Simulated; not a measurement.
**BH₂− (singlet): one geometry, many settings at angle H2–B1–H3 = 102.0°**

What do other methods and options give for BH₂− (singlet) at this geometry, and how long do they take?

Method: the settings change from run to run; program: unnamed code, Gaussian basis.

7 further runs of the same task are left out: 5 that didn't finish, 2 set aside as unsound or not needed.

## 1. The system

The geometry derives from a PBE0/def2-TZVPD stationary point (not a proven minimum). One angle is set to the value named; bond lengths are kept.

3 atoms, charge -1, spin multiplicity 1.

Atoms are counted from 1 here; the program's logs count them from 0.

Bond lengths: B1–H2 1.247 Å, B1–H3 1.247 Å. Angles: H2–B1–H3 102.0°.

## 2. CISDTQ/STO-3G

in.yaml

```yaml
crystal:
  periodic: [false, false, false]
  atoms:
    - {symbol: B, position_ang: [0.000000, -0.123368, 0.000000]}
    - {symbol: H, position_ang: [0.000000, 0.661614, -0.969076]}
    - {symbol: H, position_ang: [0.000000, 0.661614, 0.969076]}
basis:
  gaussian: {orbitals: STO-3G}
total_charge: -1
correlation: {active_space: {ras: {orbitals: [3, 0, 3], electrons: 6, max_holes: 4, max_particles: 4}, fixed_orbitals: true}}
output: {forces: true}
```

Launch:

```
> dft run in.yaml --threads 1 --pin off --events-out ev --progress --plain --max-ram 2393MiB
```

Log:

```text
Functional definition: HF
  name "HF"
  cite "Fock, Z. Phys. 61, 126 (1930) doi:10.1007/BF01340294"
  parent pbe
  exchange = exact_x
  correlation = 0
85 factors; integrals over basis functions are off by at most 1.3e-5 eV
mean field evaluation 1: about -683.9982 eV, gradient 8.0e0 eV
mean field evaluation 2: about -684.0161 eV, gradient 7.9e0 eV
mean field evaluation 4: about -684.4259 eV, gradient 3.8e-1 eV
mean field evaluation 8: about -684.4263 eV, gradient 5.5e-7 eV
mean field -684.42628965 eV, -25.1522022237 hartree, gradient 5.2e-7 eV, S^2 0.000000; 0 other end points of the search recorded, 0 dependent functions left out
reference -684.42628965 eV, -25.1522022237 hartree; 4, 4 occupied and 3, 3 virtual orbitals, 85 factors
state -685.86643340 eV, -25.2051265303 hartree
the calculation of the forces begins
Total energy: -685.86643340 eV, -25.2051265303 hartree
Atom 0 at     0.000000    -0.123368     0.000000 Å, force     0.000000    -1.164298     0.000000 eV/Å
Atom 1 at     0.000000     0.661614    -0.969076 Å, force    -0.000000     0.582149     0.264736 eV/Å
Atom 2 at     0.000000     0.661614     0.969076 Å, force    -0.000000     0.582149    -0.264736 eV/Å
Dipole moment:    -0.000000     0.223278    -0.000000 e Å
```

Wall time 0.06 s (1 thread of Arm Neoverse V1, shared host).

From the report: 97 determinants.

## 3. BCCD on RHF/def2-SVP

in.yaml

```yaml
crystal:
  periodic: [false, false, false]
  atoms:
    - {symbol: B, position_ang: [0.000000, -0.123368, 0.000000]}
    - {symbol: H, position_ang: [0.000000, 0.661614, -0.969076]}
    - {symbol: H, position_ang: [0.000000, 0.661614, 0.969076]}
basis:
  gaussian: {orbitals: def2-SVP}
total_charge: -1
magnetization: {spin_polarized: false}
correlation: {method: bccd, electrons: outside_noble_gas}
scf: {lower_state_search: full}
```

Launched as before.

Log (excerpt; [...] marks lines left out):

```text
Functional definition: HF
  name "HF"
  cite "Fock, Z. Phys. 61, 126 (1930) doi:10.1007/BF01340294"
  parent pbe
[...]
252 factors; integrals over basis functions are off by at most 8.0e-4 eV
[...]
mean field -698.66171721 eV, -25.6753445374 hartree, gradient 7.1e-6 eV, S^2 0.000000; 0 other end points of the search recorded, 0 dependent functions left out; unrestricted orbitals would lower it
1 core orbitals not correlated: weight in the atoms' cores, before any rotation towards them, 1.000 or more for the frozen orbitals, at most 0.000 for the correlated occupied ones
reference -698.66171721 eV, -25.6753445374 hartree; 3, 3 occupied and 20, 20 virtual orbitals, 252 factors
second order -2.50442326 eV of doubles, -0.00000000 eV of singles
cycle   1  -2.98339142 eV  change   -4.8e-1 eV  update   5.8e-2
[...]
cycle  10  -3.20432944 eV  change   -1.2e-6 eV  update   2.7e-6
Total energy: -701.86604665 eV, -25.7931014723 hartree
```

It took 0.21 s on 1 thread of Arm Neoverse V1, shared host.

From the report: correlation -3.2043 eV; largest double amplitude 0.15.

## 4. CCSD(T) on RHF/x2c-TZVPPall

in.yaml: that of step 3 with these lines changed.

```diff
@@ -7,6 +7,5 @@
 basis:
-  gaussian: {orbitals: def2-SVP}
+  gaussian: {orbitals: x2c-TZVPPall, fitting: {mean_field: def2-universal-jkfit}}
 total_charge: -1
 magnetization: {spin_polarized: false}
-correlation: {method: bccd, electrons: outside_noble_gas}
-scf: {lower_state_search: full}
+correlation: {method: ccsd_t, electrons: all}
```

The command is unchanged.

Log (excerpt; [...] marks lines left out):

```text
Functional definition: HF
  name "HF"
  cite "Fock, Z. Phys. 61, 126 (1930) doi:10.1007/BF01340294"
  parent pbe
[...]
111 factors; integrals over basis functions are off by at most 1.0e0 eV
[...]
mean field -699.93018312 eV, -25.7219598001 hartree, gradient 2.2e-6 eV, S^2 0.000000; 1 other end points of the search recorded, 0 dependent functions left out; unrestricted orbitals would lower it
[...]
determinant -699.93018312 eV, -25.7219598001 hartree, with singles and doubles -704.35895407 eV, -25.8847141304 hartree
determinant -696.48515847 eV, -25.5953574791 hartree, with singles and doubles -700.86942974 eV, -25.7564764768 hartree
reference -699.93018312 eV, -25.7219598001 hartree; 4, 4 occupied and 55, 55 virtual orbitals, 111 factors
second order -3.64951305 eV of doubles, -0.00000000 eV of singles
cycle   1  -4.35635832 eV  change   -5.0e-1 eV  update   1.7e-2
[...]
cycle   8  -4.36130735 eV  change   -3.2e-6 eV  update   3.4e-6
perturbative correction -0.12835287 eV, -0.0047168811 hartree
Total energy: -704.41984334 eV, -25.8869517700 hartree
Relativity: scalar
```

Run time: 0.42 s. Hardware: 1 thread of Arm Neoverse V1, shared host.

From the report: correlation -4.4897 eV; T1 0.010; largest double amplitude 0.10.

## 5. NEVPT2(6,4)/6-31++G**

in.yaml

```yaml
crystal:
  periodic: [false, false, false]
  atoms:
    - {symbol: B, position_ang: [0.000000, -0.123368, 0.000000]}
    - {symbol: H, position_ang: [0.000000, 0.661614, -0.969076]}
    - {symbol: H, position_ang: [0.000000, 0.661614, 0.969076]}
basis:
  gaussian: {orbitals: "6-31++G**"}
total_charge: -1
correlation: {method: sc_nevpt2, electrons: all, active_space: {window: {electrons: 6, orbitals: 4}}}
```

Same command.

Log (excerpt; [...] marks lines left out):

```text
Functional definition: HF
  name "HF"
  cite "Fock, Z. Phys. 61, 126 (1930) doi:10.1007/BF01340294"
  parent pbe
[...]
279 factors; integrals over basis functions are off by at most 1.0e-3 eV
[...]
mean field -699.67466262 eV, -25.7125695949 hartree, gradient 3.1e-6 eV, S^2 0.000000; 3 other end points of the search recorded, 0 dependent functions left out; unrestricted orbitals would lower it
reference -699.67466262 eV, -25.7125695949 hartree; 4, 4 occupied and 27, 27 virtual orbitals, 279 factors
state -700.17229198 eV, -25.7308571366 hartree
state -700.17229198 eV, -25.7308571366 hartree; corrected -702.13477650 eV, -25.8029771123 hartree
state -700.04680468 eV, -25.7262455631 hartree
state -700.04680468 eV, -25.7262455631 hartree; corrected -702.05915175 eV, -25.8001979542 hartree
state -700.17229198 eV, -25.7308571366 hartree; corrected -702.13477650 eV, -25.8029771123 hartree
Total energy: -702.13477650 eV, -25.8029771123 hartree
```

Wall time 0.39 s (1 thread of Arm Neoverse V1, shared host).

From the report: 10 determinants; active occupations 2.00, 2.00, 1.92, 0.08.

## 6. CCSDT on RHF/x2c-TZVPPall

in.yaml

```yaml
crystal:
  periodic: [false, false, false]
  atoms:
    - {symbol: B, position_ang: [0.000000, -0.123368, 0.000000]}
    - {symbol: H, position_ang: [0.000000, 0.661614, -0.969076]}
    - {symbol: H, position_ang: [0.000000, 0.661614, 0.969076]}
basis:
  gaussian: {orbitals: x2c-TZVPPall}
total_charge: -1
magnetization: {spin_polarized: false}
hamiltonian: {pseudopotentials: {relativity: scalar}}
correlation: {method: ccsdt, electrons: outside_noble_gas, diis_vectors: 12}
scf: {lower_state_search: off}
```

Same command.

Log (excerpt; [...] marks lines left out):

```text
Functional definition: HF
  name "HF"
  cite "Fock, Z. Phys. 61, 126 (1930) doi:10.1007/BF01340294"
  parent pbe
[...]
712 factors; integrals over basis functions are off by at most 2.2e-7 eV
[...]
mean field -699.93015565 eV, -25.7219587903 hartree, gradient 3.1e-6 eV, S^2 0.000000; 0 other end points of the search recorded, 0 dependent functions left out
1 core orbitals not correlated: weight in the atoms' cores, before any rotation towards them, 1.000 or more for the frozen orbitals, at most 0.000 for the correlated occupied ones
reference -699.93015565 eV, -25.7219587903 hartree; 3, 3 occupied and 55, 55 virtual orbitals, 712 factors
second order -3.21993874 eV of doubles, -0.00000000 eV of singles
cycle   1  -3.66524540 eV  change   -4.5e-1 eV  update   6.5e-2
[...]
cycle  15  -4.02288716 eV  change    3.5e-7 eV  update   2.4e-7
Total energy: -703.95304281 eV, -25.8697971668 hartree
Relativity: scalar
Checks for a lower state left out: stability, starts, cluster_reference, orbital_swaps, neighbouring_geometries, increment
```

Wall time 4.1 s (1 thread of Arm Neoverse V1, shared host).

From the report: correlation -4.0229 eV; T1 0.012; largest double amplitude 0.13.

## 7. CCSDT(Q)/6-31++G**

in.yaml

```yaml
crystal:
  periodic: [false, false, false]
  atoms:
    - {symbol: B, position_ang: [0.000000, -0.123368, 0.000000]}
    - {symbol: H, position_ang: [0.000000, 0.661614, -0.969076]}
    - {symbol: H, position_ang: [0.000000, 0.661614, 0.969076]}
basis:
  gaussian: {orbitals: "6-31++G**"}
total_charge: -1
magnetization: {spin_polarized: true, initial_magnetization: 0}
hamiltonian: {xc: {name: PBE0}}
correlation: {method: ccsdt_q, electrons: valence}
```

Same command.

Log (excerpt; [...] marks lines left out):

```text
Functional definition: PBE0
  name "PBE0"
  cite "Adamo & Barone, J. Chem. Phys. 110, 6158 (1999) doi:10.1063/1.478522"
  cite "Perdew, Burke & Ernzerhof, Phys. Rev. Lett. 77, 3865 (1996) doi:10.1103/PhysRevLett.77.3865"
  parent pbe
[...]
501 factors; integrals over basis functions are off by at most 2.0e-7 eV
[...]
mean field -704.60900628 eV, -25.8939033796 hartree, gradient 2.5e-6 eV, S^2 0.543462; 5 other end points of the search recorded, 0 dependent functions left out
1 core orbitals not correlated: weight in the atoms' cores, before any rotation towards them, 1.000 or more for the frozen orbitals, at most 0.000 for the correlated occupied ones
reference -699.80020372 eV, -25.7171831452 hartree; 3, 3 occupied and 27, 27 virtual orbitals, 501 factors
second order -2.46207311 eV of doubles, -0.06032868 eV of singles
cycle   1  -2.85597051 eV  change   -3.4e-1 eV  update   5.6e-2
[...]
cycle  31  -3.16053816 eV  change   -9.3e-8 eV  update   3.1e-7
perturbative correction -0.00430602 eV, -0.0001582432 hartree
Total energy: -702.96504790 eV, -25.8334890234 hartree
```

Wall time 8 s (1 thread of Arm Neoverse V1, shared host).

From the report: ⟨S²⟩ of the determinant 0.543 (pure singlet: 0.00); correlation -3.1648 eV; T1 0.141; largest double amplitude 0.11. The determinant is far from a pure spin state, so its energy mixes those of several spin states (harmless only where they are near-degenerate, as at dissociation). The orbitals are Kohn-Sham ones, so correlation energy and T1 don't compare with those on Hartree-Fock orbitals.

## 8. All runs side by side

Where basis and cores are those of an earlier FCI/6-31++G** run (-702.9856 eV), and the state is the same kind, the miss against it is given.

```
                                     level         correlated  functions  energy (eV)  from FCI (meV)    time
                             CISDTQ/STO-3G  outside noble gas          7    -685.8664                  0.06 s
                      BCCD on RHF/def2-SVP  outside noble gas         24    -701.8660                  0.21 s
               CCSD(T) on RHF/x2c-TZVPPall                all         59    -704.4198                  0.42 s
                     NEVPT2(6,4)/6-31++G**                all         31    -702.1348                  0.39 s
CCSDT on RHF/x2c-TZVPPall (relativity set)  outside noble gas         59    -703.9530                   4.1 s
     CCSDT(Q)/6-31++G** (on PBE0 orbitals)            valence         31    -702.9650            20.5     8 s
```

## 9. Outcome

| quantity | value |
| --- | --- |
| runs | 6 |
| quickest | CISDTQ/STO-3G, 0.06 s |
| slowest | CCSDT(Q)/6-31++G** (on PBE0 orbitals), 8 s |

In words: Total energies in different bases, with other cores or another treatment of relativity can't be set against each other. CCSDT(Q)/6-31++G** (on PBE0 orbitals) took 134 times as long as CISDTQ/STO-3G; the jobs differ in more than the method. Cores frozen from Kohn-Sham orbitals shift the total energy.
